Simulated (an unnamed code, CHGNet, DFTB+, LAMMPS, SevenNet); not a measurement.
Cubic BN, elastic constant C11

Reference value: 820 GPa (measured, temperature not stated, not corrected to a static lattice; as tabulated in Råsander and Moram (2015), arXiv:1505.02379).

```
level (code)                  value (GPa)  cell (Å³/atom)
----------------------------  -----------  --------------
ExTeP BN.extep (LAMMPS)               638            5.63
Tersoff BNC.tersoff (LAMMPS)          636            5.33
DFTB cp2k-nonscc (DFTB+)              640            6.34
CHGNet-r²SCAN (CHGNet)                  ?            5.89
SevenNet-l3i5 (SevenNet)                ?            5.92
LDA (unnamed code)                          824            5.74
PBE (unnamed code)                            ?            5.95
PBEsol (unnamed code)                       793            5.86
PBE-D3(BJ) (unnamed code)                   794            5.86
r²SCAN (unnamed code)                       824            5.88
HSE06 (unnamed code)                        841            5.81
PBE0 (unnamed code)                         841            5.82
```

Question: Complete the blanks.

Answer: 
- CHGNet-r²SCAN (CHGNet), value (GPa): 493
- SevenNet-l3i5 (SevenNet), value (GPa): 666
- PBE (unnamed code), value (GPa): 779

Differences against the reference: ExTeP BN.extep -22 %, Tersoff BNC.tersoff -22 %, DFTB cp2k-nonscc -22 %, CHGNet-r²SCAN -40 %, SevenNet-l3i5 -18.8 %, LDA +0.5 %, PBE -5.0 %, PBEsol -3.3 %, PBE-D3(BJ) -3.2 %, r²SCAN +0.5 %, HSE06 +2.6 %, PBE0 +2.6 %.

Leaving aside ExTeP BN.extep, Tersoff BNC.tersoff, which can be fitted to such values or carry a doubt: The reference's temperature isn't stated, so close values are not ranked against it. Off by more than 25 % (a bound picked here): CHGNet-r²SCAN (-40 %).

The reference has no zero-point or thermal correction, while the calculations are for a static lattice, so the differences are not the levels' errors alone. A static lattice is as a rule stiffer than a warm one, by over a tenth in soft solids.  Tersoff BNC.tersoff: the potential file covers more elements than this solid holds. DFTB cp2k-nonscc: this tight-binding set is not self-consistent in the charges. PBE-D3(BJ): the dispersion coefficients are held fixed in the derivatives. Each level is taken at its own relaxed cell. Cutoffs and k meshes differ between the levels. The unnamed code's density-functional and Hartree–Fock values are scalar-relativistic unless marked +SOC, with PAW data made under PBE.

Empirical potentials (ExTeP BN.extep, Tersoff BNC.tersoff) are fitted to chosen data, which need not cover the solid at hand: agreement can be built in, and what lay outside the fit can be far off. Machine-learned potentials (CHGNet-r²SCAN, SevenNet-l3i5) are trained on DFT data, which may include these solids.

Differences are worked out from the printed values.
